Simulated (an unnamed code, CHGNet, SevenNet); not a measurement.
# Ladder of methods for the zone-centre TO phonon frequency of rock-salt MgS

Reference value: 240 cm⁻¹ (measured, temperature not stated, no zero-point or thermal correction; as tabulated in Chmeruk and Núñez-Valdez (2023), arXiv:2212.11645).

### Question
What do CHGNet-r²SCAN, SevenNet-0, SevenNet-l3i5, LDA, PBE, PBEsol, r²SCAN give, and how far is each from the reference?

### Answer

```json
[
 {"level (code)": "CHGNet-r²SCAN (CHGNet)", "value (cm⁻¹)": "303", "cell (Å³/atom)": "17.51", "difference (%)": "+26"},
 {"level (code)": "SevenNet-0 (SevenNet)", "value (cm⁻¹)": "208", "cell (Å³/atom)": "17.82", "difference (%)": "-13.3"},
 {"level (code)": "SevenNet-l3i5 (SevenNet)", "value (cm⁻¹)": "204", "cell (Å³/atom)": "17.86", "difference (%)": "-15.0"},
 {"level (code)": "LDA (unnamed code)", "value (cm⁻¹)": "252", "cell (Å³/atom)": "16.87", "difference (%)": "+5.0"},
 {"level (code)": "PBE (unnamed code)", "value (cm⁻¹)": "224", "cell (Å³/atom)": "17.88", "difference (%)": "-6.7"},
 {"level (code)": "PBEsol (unnamed code)", "value (cm⁻¹)": "243", "cell (Å³/atom)": "17.39", "difference (%)": "+1.2"},
 {"level (code)": "r²SCAN (unnamed code)", "value (cm⁻¹)": "237", "cell (Å³/atom)": "17.61", "difference (%)": "-1.2"}
]
```

Nearest, and too close to rank given doubts on the reference and the settings, and temperature and zero-point motion: PBEsol (+1.2 %), r²SCAN (-1.2 %). Farthest off: CHGNet-r²SCAN (+26 %). Within 10 %: LDA, PBE, PBEsol, r²SCAN.

The reference has no zero-point or thermal correction, while the calculations are for a static lattice, so the differences are not the levels' errors alone.  Each level is taken at its own relaxed cell. Cutoffs and k meshes differ between the levels. The unnamed code's density-functional and Hartree–Fock values are scalar-relativistic unless marked +SOC, with PAW data made under PBE.

Machine-learned potentials (CHGNet-r²SCAN, SevenNet-0, SevenNet-l3i5) are trained on DFT data, which may include these solids.

Differences are worked out from the printed values.

The unnamed code is an electronic-structure program.
